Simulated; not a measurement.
## Rock-salt GdN

Computed with PBE (hard PAW).

Numerical settings: plane-wave cutoff 870 eV, 14×14×14 k mesh, Fermi–Dirac smearing 0.05 eV, no spin polarisation, no spin polarisation.

Cell (relaxed at this level):

GdN has the cubic space group Fm-3m (No. 225), the rock salt structure, Pearson symbol cF8. Conventional cell: a = b = c = 4.8710 Å, α = β = γ = 90.00°. Gd on 4a is surrounded by 6 N at 2.436 Å (octahedral). N on 4b is coordinated by 6 Gd at 2.436 Å (octahedral). (Neighbours: up to the widest gap in distance over summed covalent radii, below 1.35, at either atom; cation-cation and far metal-metal contacts left out.)
(The calculation used a cell of 4 atoms; values per cell refer to that cell.)

| Item | Result |
|---|---|
| volume per atom | 14.45 Å³/atom |
| equilibrium lattice constant a | 4.871 Å |

Measured, for comparison: equilibrium volume per atom 15.38 Å³/atom (temperature not stated, no zero-point or thermal correction; as tabulated in Natali et al. (2013), arXiv:1208.2410); lattice constant a 4.974 Å (temperature not stated, no zero-point or thermal correction, our sources range from 4.974 to 4.990; as tabulated in Natali et al. (2013), arXiv:1208.2410). Computed (rounded) less measured: equilibrium volume per atom -6.0 %, lattice constant a -2.1 % (-2.1 % to -2.4 % over the range).

Note: real GdN is ferromagnetic, with large local moments from the half-filled 4f shell of Gd. This run has no spin polarisation and so describes a hypothetical non-magnetic state; its differences from the measured values are not a test of PBE for the magnetic ground state. The 4f shell is treated without U or exact exchange, so its levels and filling can be wrong.

Spin–orbit coupling is not included.

The computed numbers hold no vibrational or temperature effects.

The program is an electronic-structure code.
